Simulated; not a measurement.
# NbB2, first-principles data

NbB$_{2}$:
```
NbB2
1.0
    3.09371     0.00000     0.00000
   -1.54686     2.67923     0.00000
    0.00000     0.00000     3.29323
Nb B
1 2
Cartesian
  0.00000   0.00000   0.00000
  0.00000   1.78616   1.64661
  1.54686   0.89308   1.64661
```

Space group P6/mmm (No. 191); conventional cell a = 3.0937 Å, b = 3.0937 Å, c = 3.2932 Å, α = 90.00°, β = 90.00°, γ = 120.00°.

Method: PBEsol in a plane-wave PAW code. Geometry: relaxed at this level of theory. Other levels are named where they apply.

### Cell and energy

```
Quantity                                                      Result
-----------------------------------------------------  -------------
Volume per atom                                              9.10 Å³
Density                                                   6.97 g/cm³
Formation energy from the elements (no fitted shifts)  -0.79 eV/atom
```

### Electronic structure

```
Item                                                                         Value
------------------------------------  --------------------------------------------
Electronic character                                             metallic (no gap)
Density of states at the Fermi level  0.34 states/eV per atom (mean over ±0.08 eV)
Gap with spin–orbit coupling                                       none (metallic)
```

### Mechanics

```
Item                                                                                          Value
--------------------------------------------  -----------------------------------------------------
Bulk modulus (Birch–Murnaghan fit)                                                          301 GPa
Pressure derivative B′                                                                          4.0
Elastic constants (relaxed ions, GPa)         C11 = 620, C12 = 119, C13 = 195, C33 = 461, C44 = 237
Mechanical stability                                         stable (all eigenvalues of C positive)
Hill bulk and shear moduli                                                          301 and 220 GPa
Young's modulus                                                                             530 GPa
Poisson's ratio                                                                                0.21
Debye temperature from the elastic constants                                                  884 K
```

### Phonons

```
Item                                           Result
-----------------------------  ----------------------
Highest zone-centre frequency               807 cm^-1
Zone-centre stability          no imaginary mode at Γ
```

Measured values beside these (the calculation is for a static lattice, so differences also hold thermal and zero-point effects unless the basis says static lattice):

```tsv
quantity	measured	PBEsol	basis and source
ΔH_f (eV/atom)	-0.62	-0.79	room temperature; 298 K; as given in Amanda Wang, Ryan Kingsbury, Matthew McDermott et al., Scientific Reports (2021), doi:10.1038/s41598-021-94550-5
```

The first step of the workflow began from a Materials Project structure, measured or hypothetical; the Crystallography Open Database files this formula in space group No. 191, but the cells were not matched. Whether it is the stable phase at ambient conditions was not checked. The PBEsol relaxation kept the symmetry of its start. No spin polarisation was allowed. As this level gives no gap, shear constants depend on the k-mesh and smearing (Fermi–Dirac, 0.1 eV here). As this level gives no gap, phonon frequencies hold no LO–TO term and depend on the k-mesh and smearing (Fermi–Dirac, 0.1 eV here). The references are the lowest solids computed at this level, not always the standard phases. Scalar-relativistic: spin–orbit coupling is off unless named, which matters more the heavier the elements.

Potentials: the later of the program's two PAW sets.
